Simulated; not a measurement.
# BNH3 (quartet): SPW92, PBE, r2SCAN, PBE0 over a scan of the distance B1–H4 along a hydrogen transfer, cc-pVDZ, part 2 of 3

Gaussian basis; cc-pVDZ, all electrons in the functionals. Earlier steps stand in the parts before.

### 17 PBE, 1.640 Å

Contents of in.yaml:

```yaml
crystal:
  periodic: [false, false, false]
  atoms:
    - {symbol: B, position_ang: [-1.453988, 0.000000, 0.000000]}
    - {symbol: H, position_ang: [-2.050721, 1.033571, 0.000000]}
    - {symbol: H, position_ang: [-2.050721, -1.033571, 0.000000]}
    - {symbol: H, position_ang: [0.186012, 0.000000, 0.000000]}
    - {symbol: N, position_ang: [1.404012, 0.000000, 0.000000]}
basis:
  gaussian: {orbitals: cc-pVDZ}
magnetization: {spin_polarized: true, initial_magnetization: 3}
hamiltonian: {xc: {name: PBE}}
output: {orbitals: {seedname: orbitals}}
```

On the command line:

```
$ dft run in.yaml --threads 1 --pin off --events-out ev --progress --plain --max-ram 2393MiB
```

Log, shortened:

```text
Functional definition: PBE
  name "PBE"
  cite "Perdew, Burke & Ernzerhof, Phys. Rev. Lett. 77, 3865 (1996) doi:10.1103/PhysRevLett.77.3865"
  parent pbe
[...]
526 factors; their error is unknown
[...]
mean field -2204.99831531 eV, -81.0321934860 hartree, gradient 1.9e-5 eV, S^2 3.757107; 4 other end points of the search recorded, 0 dependent functions left out
reference -2204.99834077 eV, -81.0321944218 hartree; 9, 6 occupied and 34, 37 virtual orbitals, 526 factors
Total energy: -2204.99834077 eV, -81.0321944218 hartree
```

Run time: 1.4 s. Hardware: 1 thread of Arm Neoverse V2, shared host.

From the report: ⟨S²⟩ of the determinant 3.757 (pure quartet: 3.75).

From 1.194 Å: +0.449 eV.

### 18 PBE, 1.729 Å

Contents of in.yaml:

```yaml
crystal:
  periodic: [false, false, false]
  atoms:
    - {symbol: B, position_ang: [-1.457210, 0.000000, 0.000000]}
    - {symbol: H, position_ang: [-2.053943, 1.033571, 0.000000]}
    - {symbol: H, position_ang: [-2.053943, -1.033571, 0.000000]}
    - {symbol: H, position_ang: [0.271790, 0.000000, 0.000000]}
    - {symbol: N, position_ang: [1.400790, 0.000000, 0.000000]}
basis:
  gaussian: {orbitals: cc-pVDZ}
magnetization: {spin_polarized: true, initial_magnetization: 3}
hamiltonian: {xc: {name: PBE}}
output: {orbitals: {seedname: orbitals}}
```

Launched as before.

Log, shortened:

```text
Functional definition: PBE
  name "PBE"
  cite "Perdew, Burke & Ernzerhof, Phys. Rev. Lett. 77, 3865 (1996) doi:10.1103/PhysRevLett.77.3865"
  parent pbe
[...]
526 factors; their error is unknown
[...]
mean field -2204.95439299 eV, -81.0305793705 hartree, gradient 1.7e-5 eV, S^2 3.756483; 4 other end points of the search recorded, 0 dependent functions left out
reference -2204.95441855 eV, -81.0305803098 hartree; 9, 6 occupied and 34, 37 virtual orbitals, 526 factors
Total energy: -2204.95441855 eV, -81.0305803098 hartree
```

It took 1.3 s on 1 thread of Arm Neoverse V2, shared host.

From the report: ⟨S²⟩ of the determinant 3.756 (pure quartet: 3.75).

From 1.194 Å: +0.493 eV.

### 19 PBE, 1.818 Å

Contents of in.yaml:

```yaml
crystal:
  periodic: [false, false, false]
  atoms:
    - {symbol: B, position_ang: [-1.460432, 0.000000, 0.000000]}
    - {symbol: H, position_ang: [-2.057165, 1.033571, 0.000000]}
    - {symbol: H, position_ang: [-2.057165, -1.033571, 0.000000]}
    - {symbol: H, position_ang: [0.357568, 0.000000, 0.000000]}
    - {symbol: N, position_ang: [1.397568, 0.000000, 0.000000]}
basis:
  gaussian: {orbitals: cc-pVDZ}
magnetization: {spin_polarized: true, initial_magnetization: 3}
hamiltonian: {xc: {name: PBE}}
output: {orbitals: {seedname: orbitals}}
```

Launched as before.

Log, shortened:

```text
Functional definition: PBE
  name "PBE"
  cite "Perdew, Burke & Ernzerhof, Phys. Rev. Lett. 77, 3865 (1996) doi:10.1103/PhysRevLett.77.3865"
  parent pbe
[...]
526 factors; their error is unknown
[...]
mean field -2204.83201011 eV, -81.0260818827 hartree, gradient 1.5e-5 eV, S^2 3.755703; 4 other end points of the search recorded, 0 dependent functions left out
reference -2204.83203577 eV, -81.0260828256 hartree; 9, 6 occupied and 34, 37 virtual orbitals, 526 factors
Total energy: -2204.83203577 eV, -81.0260828256 hartree
```

It took 1.3 s on 1 thread of Arm Neoverse V2, shared host.

From the report: ⟨S²⟩ of the determinant 3.756 (pure quartet: 3.75).

From 1.194 Å: +0.616 eV.

### 20 r2SCAN, 1.110 Å

Contents of in.yaml:

```yaml
crystal:
  periodic: [false, false, false]
  atoms:
    - {symbol: B, position_ang: [-1.434800, 0.000000, 0.000000]}
    - {symbol: H, position_ang: [-2.031534, 1.033571, 0.000000]}
    - {symbol: H, position_ang: [-2.031534, -1.033571, 0.000000]}
    - {symbol: H, position_ang: [-0.324800, 0.000000, 0.000000]}
    - {symbol: N, position_ang: [1.423200, 0.000000, 0.000000]}
basis:
  gaussian: {orbitals: cc-pVDZ}
magnetization: {spin_polarized: true, initial_magnetization: 3}
hamiltonian: {xc: {name: r2SCAN}}
output: {forces: true}
```

The command is unchanged.

Log:

```text
Functional definition: r2SCAN
  name "r2SCAN"
  cite "Furness, Kaplan, Ning, Perdew & Sun, J. Phys. Chem. Lett. 11, 8208 (2020) doi:10.1021/acs.jpclett.0c02405"
  cite "Furness, Kaplan, Ning, Perdew & Sun, J. Phys. Chem. Lett. 11, 9248 (2020) doi:10.1021/acs.jpclett.0c03077"
  parent r2scan
  parameter k0 = 0.174
  parameter k1 = 0.065
  parameter a1 = 4.9479
  exchange = r2scan_x(k0 = k0, k1 = k1, a1 = a1)
  correlation = r2scan_c
526 factors; their error is unknown
mean field evaluation 1: about -2206.6744 eV, gradient 1.0e1 eV
mean field evaluation 2: about -2207.1552 eV, gradient 7.5e0 eV
mean field evaluation 4: about -2207.5927 eV, gradient 3.7e-1 eV
mean field evaluation 8: about -2207.5698 eV, gradient 4.3e-3 eV
mean field -2207.56975088 eV, -81.1266920003 hartree, gradient 3.5e-5 eV, S^2 3.754712; 0 other end points of the search recorded, 0 dependent functions left out
the calculation of the forces begins
reference -2207.56975890 eV, -81.1266922950 hartree; 9, 6 occupied and 34, 37 virtual orbitals, 526 factors
Total energy: -2207.56975890 eV, -81.1266922950 hartree
Atom 0 at    -1.434800     0.000000     0.000000 Å, force    -3.071035    -0.000000     0.000000 eV/Å
Atom 1 at    -2.031534     1.033571     0.000000 Å, force    -0.166858     0.248448     0.000000 eV/Å
Atom 2 at    -2.031534    -1.033571     0.000000 Å, force    -0.166858    -0.248448     0.000000 eV/Å
Atom 3 at    -0.324800     0.000000     0.000000 Å, force     2.409124     0.000000     0.000000 eV/Å
Atom 4 at     1.423200     0.000000     0.000000 Å, force     0.995627     0.000000    -0.000000 eV/Å
Dipole moment:    -0.048345     0.000000     0.000000 e Å
```

Wall time 1.6 s (1 thread of Arm Neoverse V2, shared host).

From the report: ⟨S²⟩ of the determinant 3.755 (pure quartet: 3.75).

### 21 r2SCAN, 1.194 Å

Contents of in.yaml:

```yaml
crystal:
  periodic: [false, false, false]
  atoms:
    - {symbol: B, position_ang: [-1.437822, 0.000000, 0.000000]}
    - {symbol: H, position_ang: [-2.034555, 1.033571, 0.000000]}
    - {symbol: H, position_ang: [-2.034555, -1.033571, 0.000000]}
    - {symbol: H, position_ang: [-0.244357, 0.000000, 0.000000]}
    - {symbol: N, position_ang: [1.420178, 0.000000, 0.000000]}
basis:
  gaussian: {orbitals: cc-pVDZ}
magnetization: {spin_polarized: true, initial_magnetization: 3}
hamiltonian: {xc: {name: r2SCAN}}
```

Launched as before.

Log, shortened:

```text
Functional definition: r2SCAN
  name "r2SCAN"
  cite "Furness, Kaplan, Ning, Perdew & Sun, J. Phys. Chem. Lett. 11, 8208 (2020) doi:10.1021/acs.jpclett.0c02405"
  cite "Furness, Kaplan, Ning, Perdew & Sun, J. Phys. Chem. Lett. 11, 9248 (2020) doi:10.1021/acs.jpclett.0c03077"
  parent r2scan
[...]
526 factors; their error is unknown
[...]
mean field -2207.66231869 eV, -81.1300938046 hartree, gradient 6.0e-5 eV, S^2 3.755654; 0 other end points of the search recorded, 0 dependent functions left out
reference -2207.66232670 eV, -81.1300940991 hartree; 9, 6 occupied and 34, 37 virtual orbitals, 526 factors
Total energy: -2207.66232670 eV, -81.1300940991 hartree
```

Wall time 1.3 s (1 thread of Arm Neoverse V2, shared host).

From the report: ⟨S²⟩ of the determinant 3.756 (pure quartet: 3.75).

### 22 r2SCAN, 1.283 Å

Contents of in.yaml:

```yaml
crystal:
  periodic: [false, false, false]
  atoms:
    - {symbol: B, position_ang: [-1.441063, 0.000000, 0.000000]}
    - {symbol: H, position_ang: [-2.037797, 1.033571, 0.000000]}
    - {symbol: H, position_ang: [-2.037797, -1.033571, 0.000000]}
    - {symbol: H, position_ang: [-0.158063, 0.000000, 0.000000]}
    - {symbol: N, position_ang: [1.416937, 0.000000, 0.000000]}
basis:
  gaussian: {orbitals: cc-pVDZ}
magnetization: {spin_polarized: true, initial_magnetization: 3}
hamiltonian: {xc: {name: r2SCAN}}
```

The command is unchanged.

Log, shortened:

```text
Functional definition: r2SCAN
  name "r2SCAN"
  cite "Furness, Kaplan, Ning, Perdew & Sun, J. Phys. Chem. Lett. 11, 8208 (2020) doi:10.1021/acs.jpclett.0c02405"
  cite "Furness, Kaplan, Ning, Perdew & Sun, J. Phys. Chem. Lett. 11, 9248 (2020) doi:10.1021/acs.jpclett.0c03077"
  parent r2scan
[...]
526 factors; their error is unknown
[...]
mean field -2207.59040226 eV, -81.1274509244 hartree, gradient 2.1e-5 eV, S^2 3.757279; 0 other end points of the search recorded, 0 dependent functions left out
reference -2207.59041026 eV, -81.1274512185 hartree; 9, 6 occupied and 34, 37 virtual orbitals, 526 factors
Total energy: -2207.59041026 eV, -81.1274512185 hartree
```

Wall time 1.4 s (1 thread of Arm Neoverse V2, shared host).

From the report: ⟨S²⟩ of the determinant 3.757 (pure quartet: 3.75).

From 1.194 Å: +0.072 eV.

### 23 r2SCAN, 1.372 Å

Contents of in.yaml:

```yaml
crystal:
  periodic: [false, false, false]
  atoms:
    - {symbol: B, position_ang: [-1.444285, 0.000000, 0.000000]}
    - {symbol: H, position_ang: [-2.041019, 1.033571, 0.000000]}
    - {symbol: H, position_ang: [-2.041019, -1.033571, 0.000000]}
    - {symbol: H, position_ang: [-0.072285, 0.000000, 0.000000]}
    - {symbol: N, position_ang: [1.413715, 0.000000, 0.000000]}
basis:
  gaussian: {orbitals: cc-pVDZ}
magnetization: {spin_polarized: true, initial_magnetization: 3}
hamiltonian: {xc: {name: r2SCAN}}
```

The command is unchanged.

Log, shortened:

```text
Functional definition: r2SCAN
  name "r2SCAN"
  cite "Furness, Kaplan, Ning, Perdew & Sun, J. Phys. Chem. Lett. 11, 8208 (2020) doi:10.1021/acs.jpclett.0c02405"
  cite "Furness, Kaplan, Ning, Perdew & Sun, J. Phys. Chem. Lett. 11, 9248 (2020) doi:10.1021/acs.jpclett.0c03077"
  parent r2scan
[...]
526 factors; their error is unknown
[...]
mean field -2207.43068890 eV, -81.1215815667 hartree, gradient 4.0e-5 eV, S^2 3.759642; 0 other end points of the search recorded, 0 dependent functions left out
reference -2207.43069689 eV, -81.1215818604 hartree; 9, 6 occupied and 34, 37 virtual orbitals, 526 factors
Total energy: -2207.43069689 eV, -81.1215818604 hartree
```

Run time: 1.5 s. Hardware: 1 thread of Arm Neoverse V2, shared host.

From the report: ⟨S²⟩ of the determinant 3.760 (pure quartet: 3.75).

From 1.194 Å: +0.232 eV.

### 24 r2SCAN, 1.461 Å

Contents of in.yaml:

```yaml
crystal:
  periodic: [false, false, false]
  atoms:
    - {symbol: B, position_ang: [-1.447507, 0.000000, 0.000000]}
    - {symbol: H, position_ang: [-2.044241, 1.033571, 0.000000]}
    - {symbol: H, position_ang: [-2.044241, -1.033571, 0.000000]}
    - {symbol: H, position_ang: [0.013493, 0.000000, 0.000000]}
    - {symbol: N, position_ang: [1.410493, 0.000000, 0.000000]}
basis:
  gaussian: {orbitals: cc-pVDZ}
magnetization: {spin_polarized: true, initial_magnetization: 3}
hamiltonian: {xc: {name: r2SCAN}}
```

The command is unchanged.

Log, shortened:

```text
Functional definition: r2SCAN
  name "r2SCAN"
  cite "Furness, Kaplan, Ning, Perdew & Sun, J. Phys. Chem. Lett. 11, 8208 (2020) doi:10.1021/acs.jpclett.0c02405"
  cite "Furness, Kaplan, Ning, Perdew & Sun, J. Phys. Chem. Lett. 11, 9248 (2020) doi:10.1021/acs.jpclett.0c03077"
  parent r2scan
[...]
526 factors; their error is unknown
[...]
mean field -2207.25460720 eV, -81.1151106838 hartree, gradient 5.2e-5 eV, S^2 3.762550; 0 other end points of the search recorded, 0 dependent functions left out
reference -2207.25461520 eV, -81.1151109777 hartree; 9, 6 occupied and 34, 37 virtual orbitals, 526 factors
Total energy: -2207.25461520 eV, -81.1151109777 hartree
```

Run time: 1.5 s. Hardware: 1 thread of Arm Neoverse V2, shared host.

From the report: ⟨S²⟩ of the determinant 3.763 (pure quartet: 3.75).

From 1.194 Å: +0.408 eV.

### 25 r2SCAN, 1.550 Å

Contents of in.yaml:

```yaml
crystal:
  periodic: [false, false, false]
  atoms:
    - {symbol: B, position_ang: [-1.450729, 0.000000, 0.000000]}
    - {symbol: H, position_ang: [-2.047463, 1.033571, 0.000000]}
    - {symbol: H, position_ang: [-2.047463, -1.033571, 0.000000]}
    - {symbol: H, position_ang: [0.099271, 0.000000, 0.000000]}
    - {symbol: N, position_ang: [1.407271, 0.000000, 0.000000]}
basis:
  gaussian: {orbitals: cc-pVDZ}
magnetization: {spin_polarized: true, initial_magnetization: 3}
hamiltonian: {xc: {name: r2SCAN}}
```

The command is unchanged.

Log, shortened:

```text
Functional definition: r2SCAN
  name "r2SCAN"
  cite "Furness, Kaplan, Ning, Perdew & Sun, J. Phys. Chem. Lett. 11, 8208 (2020) doi:10.1021/acs.jpclett.0c02405"
  cite "Furness, Kaplan, Ning, Perdew & Sun, J. Phys. Chem. Lett. 11, 9248 (2020) doi:10.1021/acs.jpclett.0c03077"
  parent r2scan
[...]
526 factors; their error is unknown
[...]
mean field -2207.11903487 eV, -81.1101284923 hartree, gradient 5.7e-5 eV, S^2 3.764957; 0 other end points of the search recorded, 0 dependent functions left out
reference -2207.11904289 eV, -81.1101287873 hartree; 9, 6 occupied and 34, 37 virtual orbitals, 526 factors
Total energy: -2207.11904289 eV, -81.1101287873 hartree
```

It took 1.6 s on 1 thread of Arm Neoverse V2, shared host.

From the report: ⟨S²⟩ of the determinant 3.765 (pure quartet: 3.75).

From 1.194 Å: +0.543 eV.

### 26 r2SCAN, 1.640 Å

Contents of in.yaml:

```yaml
crystal:
  periodic: [false, false, false]
  atoms:
    - {symbol: B, position_ang: [-1.453988, 0.000000, 0.000000]}
    - {symbol: H, position_ang: [-2.050721, 1.033571, 0.000000]}
    - {symbol: H, position_ang: [-2.050721, -1.033571, 0.000000]}
    - {symbol: H, position_ang: [0.186012, 0.000000, 0.000000]}
    - {symbol: N, position_ang: [1.404012, 0.000000, 0.000000]}
basis:
  gaussian: {orbitals: cc-pVDZ}
magnetization: {spin_polarized: true, initial_magnetization: 3}
hamiltonian: {xc: {name: r2SCAN}}
```

Same command.

Log, shortened:

```text
Functional definition: r2SCAN
  name "r2SCAN"
  cite "Furness, Kaplan, Ning, Perdew & Sun, J. Phys. Chem. Lett. 11, 8208 (2020) doi:10.1021/acs.jpclett.0c02405"
  cite "Furness, Kaplan, Ning, Perdew & Sun, J. Phys. Chem. Lett. 11, 9248 (2020) doi:10.1021/acs.jpclett.0c03077"
  parent r2scan
[...]
526 factors; their error is unknown
[...]
mean field -2207.04947839 eV, -81.1075723388 hartree, gradient 4.6e-5 eV, S^2 3.765341; 1 other end points of the search recorded, 0 dependent functions left out
reference -2207.04948647 eV, -81.1075726357 hartree; 9, 6 occupied and 34, 37 virtual orbitals, 526 factors
Total energy: -2207.04948647 eV, -81.1075726357 hartree
```

Run time: 1.5 s. Hardware: 1 thread of Arm Neoverse V2, shared host.

From the report: ⟨S²⟩ of the determinant 3.765 (pure quartet: 3.75).

From 1.194 Å: +0.613 eV.

### 27 r2SCAN, 1.729 Å

Contents of in.yaml:

```yaml
crystal:
  periodic: [false, false, false]
  atoms:
    - {symbol: B, position_ang: [-1.457210, 0.000000, 0.000000]}
    - {symbol: H, position_ang: [-2.053943, 1.033571, 0.000000]}
    - {symbol: H, position_ang: [-2.053943, -1.033571, 0.000000]}
    - {symbol: H, position_ang: [0.271790, 0.000000, 0.000000]}
    - {symbol: N, position_ang: [1.400790, 0.000000, 0.000000]}
basis:
  gaussian: {orbitals: cc-pVDZ}
magnetization: {spin_polarized: true, initial_magnetization: 3}
hamiltonian: {xc: {name: r2SCAN}}
output: {forces: true}
```

Launched as before.

Log:

```text
Functional definition: r2SCAN
  name "r2SCAN"
  cite "Furness, Kaplan, Ning, Perdew & Sun, J. Phys. Chem. Lett. 11, 8208 (2020) doi:10.1021/acs.jpclett.0c02405"
  cite "Furness, Kaplan, Ning, Perdew & Sun, J. Phys. Chem. Lett. 11, 9248 (2020) doi:10.1021/acs.jpclett.0c03077"
  parent r2scan
  parameter k0 = 0.174
  parameter k1 = 0.065
  parameter a1 = 4.9479
  exchange = r2scan_x(k0 = k0, k1 = k1, a1 = a1)
  correlation = r2scan_c
526 factors; their error is unknown
mean field evaluation 1: about -2206.2784 eV, gradient 1.1e1 eV
mean field evaluation 2: about -2206.6570 eV, gradient 8.6e0 eV
mean field evaluation 4: about -2207.0423 eV, gradient 6.9e-1 eV
mean field evaluation 8: about -2207.0190 eV, gradient 1.4e-1 eV
mean field evaluation 16: about -2206.0150 eV, gradient 6.1e0 eV
mean field -2207.01910813 eV, -81.1064562524 hartree, gradient 3.8e-5 eV, S^2 3.763718; 1 other end points of the search recorded, 0 dependent functions left out
the calculation of the forces begins
reference -2207.01911627 eV, -81.1064565515 hartree; 9, 6 occupied and 34, 37 virtual orbitals, 526 factors
Total energy: -2207.01911627 eV, -81.1064565515 hartree
Atom 0 at    -1.457210     0.000000     0.000000 Å, force    -0.175595     0.000000    -0.000000 eV/Å
Atom 1 at    -2.053943     1.033571     0.000000 Å, force     0.086644     0.426048     0.000000 eV/Å
Atom 2 at    -2.053943    -1.033571     0.000000 Å, force     0.086644    -0.426048     0.000000 eV/Å
Atom 3 at     0.271790     0.000000     0.000000 Å, force    -0.424022    -0.000000     0.000000 eV/Å
Atom 4 at     1.400790     0.000000     0.000000 Å, force     0.426329     0.000000    -0.000000 eV/Å
Dipole moment:    -0.325807     0.000000    -0.000000 e Å
```

Run time: 1.8 s. Hardware: 1 thread of Arm Neoverse V2, shared host.

From the report: ⟨S²⟩ of the determinant 3.764 (pure quartet: 3.75).

From 1.194 Å: +0.643 eV.

### 28 r2SCAN, 1.818 Å

Contents of in.yaml:

```yaml
crystal:
  periodic: [false, false, false]
  atoms:
    - {symbol: B, position_ang: [-1.460432, 0.000000, 0.000000]}
    - {symbol: H, position_ang: [-2.057165, 1.033571, 0.000000]}
    - {symbol: H, position_ang: [-2.057165, -1.033571, 0.000000]}
    - {symbol: H, position_ang: [0.357568, 0.000000, 0.000000]}
    - {symbol: N, position_ang: [1.397568, 0.000000, 0.000000]}
basis:
  gaussian: {orbitals: cc-pVDZ}
magnetization: {spin_polarized: true, initial_magnetization: 3}
hamiltonian: {xc: {name: r2SCAN}}
output: {forces: true}
```

The command is unchanged.

Log:

```text
Functional definition: r2SCAN
  name "r2SCAN"
  cite "Furness, Kaplan, Ning, Perdew & Sun, J. Phys. Chem. Lett. 11, 8208 (2020) doi:10.1021/acs.jpclett.0c02405"
  cite "Furness, Kaplan, Ning, Perdew & Sun, J. Phys. Chem. Lett. 11, 9248 (2020) doi:10.1021/acs.jpclett.0c03077"
  parent r2scan
  parameter k0 = 0.174
  parameter k1 = 0.065
  parameter a1 = 4.9479
  exchange = r2scan_x(k0 = k0, k1 = k1, a1 = a1)
  correlation = r2scan_c
526 factors; their error is unknown
mean field evaluation 1: about -2206.0790 eV, gradient 1.2e1 eV
mean field evaluation 2: about -2206.4447 eV, gradient 1.0e1 eV
mean field evaluation 4: about -2206.9528 eV, gradient 5.8e-1 eV
mean field evaluation 8: about -2206.9296 eV, gradient 1.2e-1 eV
mean field evaluation 16: about -2206.0020 eV, gradient 5.5e0 eV
mean field -2206.92962826 eV, -81.1031679278 hartree, gradient 2.8e-5 eV, S^2 3.761620; 1 other end points of the search recorded, 0 dependent functions left out
the calculation of the forces begins
reference -2206.92963645 eV, -81.1031682289 hartree; 9, 6 occupied and 34, 37 virtual orbitals, 526 factors
Total energy: -2206.92963645 eV, -81.1031682289 hartree
Atom 0 at    -1.460432     0.000000     0.000000 Å, force    -0.551799    -0.000000     0.000000 eV/Å
Atom 1 at    -2.057165     1.033571     0.000000 Å, force     0.098292     0.439223    -0.000000 eV/Å
Atom 2 at    -2.057165    -1.033571     0.000000 Å, force     0.098292    -0.439223    -0.000000 eV/Å
Atom 3 at     0.357568     0.000000     0.000000 Å, force    -1.905313     0.000000     0.000000 eV/Å
Atom 4 at     1.397568     0.000000     0.000000 Å, force     2.260529     0.000000    -0.000000 eV/Å
Dipole moment:    -0.351384    -0.000000     0.000000 e Å
```

It took 1.9 s on 1 thread of Arm Neoverse V2, shared host.

From the report: ⟨S²⟩ of the determinant 3.762 (pure quartet: 3.75).

From 1.194 Å: +0.733 eV.

### 29 PBE0, 1.110 Å

Contents of in.yaml:

```yaml
crystal:
  periodic: [false, false, false]
  atoms:
    - {symbol: B, position_ang: [-1.434800, 0.000000, 0.000000]}
    - {symbol: H, position_ang: [-2.031534, 1.033571, 0.000000]}
    - {symbol: H, position_ang: [-2.031534, -1.033571, 0.000000]}
    - {symbol: H, position_ang: [-0.324800, 0.000000, 0.000000]}
    - {symbol: N, position_ang: [1.423200, 0.000000, 0.000000]}
basis:
  gaussian: {orbitals: cc-pVDZ}
magnetization: {spin_polarized: true, initial_magnetization: 3}
hamiltonian: {xc: {name: PBE0}}
output: {forces: true, orbitals: {seedname: orbitals}}
```

Same command.

Log:

```text
Functional definition: PBE0
  name "PBE0"
  cite "Adamo & Barone, J. Chem. Phys. 110, 6158 (1999) doi:10.1063/1.478522"
  cite "Perdew, Burke & Ernzerhof, Phys. Rev. Lett. 77, 3865 (1996) doi:10.1103/PhysRevLett.77.3865"
  parent pbe
  parameter a = 0.25
  parameter kappa = 0.804
  parameter beta = 0.06672455060314922
  exchange = (1 - a)*pbe_x(kappa = kappa, mu = beta*pi^2/3) + a*exact_x
  correlation = pbe_c(beta = beta)
395 factors; integrals over basis functions are off by at most 1.6e-3 eV
mean field evaluation 1: about -2205.4248 eV, gradient 8.5e0 eV
mean field evaluation 2: about -2205.8657 eV, gradient 4.7e0 eV
mean field evaluation 4: about -2206.0353 eV, gradient 2.0e-1 eV
mean field evaluation 8: about -2206.0340 eV, gradient 1.1e-3 eV
mean field -2206.03399892 eV, -81.0702541569 hartree, gradient 8.7e-5 eV, S^2 3.752924; 0 other end points of the search recorded, 0 dependent functions left out
the calculation of the forces begins
reference -2206.03401793 eV, -81.0702548552 hartree; 9, 6 occupied and 34, 37 virtual orbitals, 395 factors
Total energy: -2206.03401793 eV, -81.0702548552 hartree
Atom 0 at    -1.434800     0.000000     0.000000 Å, force    -3.038468    -0.000000    -0.000000 eV/Å
Atom 1 at    -2.031534     1.033571     0.000000 Å, force    -0.192283     0.268918    -0.000000 eV/Å
Atom 2 at    -2.031534    -1.033571     0.000000 Å, force    -0.192283    -0.268918    -0.000000 eV/Å
Atom 3 at    -0.324800     0.000000     0.000000 Å, force     2.373393    -0.000000    -0.000000 eV/Å
Atom 4 at     1.423200     0.000000     0.000000 Å, force     1.049641    -0.000000     0.000000 eV/Å
Dipole moment:    -0.026493     0.000000     0.000000 e Å
```

It took 0.78 s on 1 thread of Arm Neoverse V2, shared host.

From the report: ⟨S²⟩ of the determinant 3.753 (pure quartet: 3.75).

(Part 2 of 3 ends here.)
